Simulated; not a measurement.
# SnPd3: computed property card

SnPd3:
```cif
data_Pd3Sn
_chemical_formula_sum 'Pd3 Sn1'
_space_group_name_H-M_alt 'Pm-3m'
_space_group_IT_number 221
_space_group_name_Hall '-P 4 2 3'
_cell_length_a 4.00159
_cell_length_b 4.00159
_cell_length_c 4.00159
_cell_angle_alpha 90.000
_cell_angle_beta 90.000
_cell_angle_gamma 90.000
loop_
_atom_site_label
_atom_site_type_symbol
_atom_site_symmetry_multiplicity
_atom_site_Wyckoff_symbol
_atom_site_fract_x
_atom_site_fract_y
_atom_site_fract_z
_atom_site_occupancy
Pd1 Pd 3 c 0.00000 0.50000 0.50000 1
Sn1 Sn 1 a 0.00000 0.00000 0.00000 1
```

Space group Pm-3m (No. 221), Cu3Au type; conventional cell a = b = c = 4.002 Å, α = β = γ = 90.00°.

Method: r²SCAN (plane waves, PAW). Structure relaxed to zero pressure with the same functional. Other levels are named where they apply.

### Cell and energy

- Volume per atom = 16.02 Å³
- Density = 11.35 g/cm³
- Formation energy from the elements (no fitted shifts) = -0.51 eV/atom

### Electronic structure

* **Electronic character**: metallic (no gap)
* **Density of states at the Fermi level**: 0.10 states/eV per atom (mean over ±0.08 eV)
* **Gap with spin–orbit coupling**: none (metallic)

### Mechanics

Bulk modulus (Birch–Murnaghan fit): 166 GPa
Pressure derivative B′: 5.4
Elastic constants (relaxed ions, GPa): C11 = 230, C12 = 135, C44 = 74.4
Mechanical stability: stable (all eigenvalues of C positive)
Hill bulk and shear moduli: 167 and 62.2 GPa
Young's modulus: 166 GPa
Poisson's ratio: 0.33
Debye temperature from the elastic constants: 310 K

### Phonons

- Highest zone-centre frequency = 198 cm⁻¹
- Zone-centre stability = no imaginary mode at Γ

### Charges

* **Bader charges**: Pd -0.29, Sn +0.87 e

Measured values beside these (the calculation is for a static lattice, so differences also hold thermal and zero-point effects unless the basis says static lattice):

```tsv
quantity	measured	r²SCAN	basis and source
ΔH_f (eV/atom)	-0.60	-0.51	room temperature; 298 K; as given in Amanda Wang, Ryan Kingsbury, Matthew McDermott et al., Scientific Reports (2021), doi:10.1038/s41598-021-94550-5
```

The workflow started from an entry of the Crystallography Open Database (COD), which files this formula under 2 space groups. Whether it is the stable phase at ambient conditions was not checked. Symmetry was held in the r²SCAN relaxation. No spin polarisation was allowed. As this level gives no gap, shear constants depend on the k-mesh and smearing (Fermi–Dirac, 0.1 eV here). As this level gives no gap, phonon frequencies hold no LO–TO term and depend on the k-mesh and smearing (Fermi–Dirac, 0.1 eV here). The references are the lowest solids computed at this level, not always the standard phases. Spin–orbit coupling is left out wherever it is not named.

Potentials: the later of the program's two PAW sets.
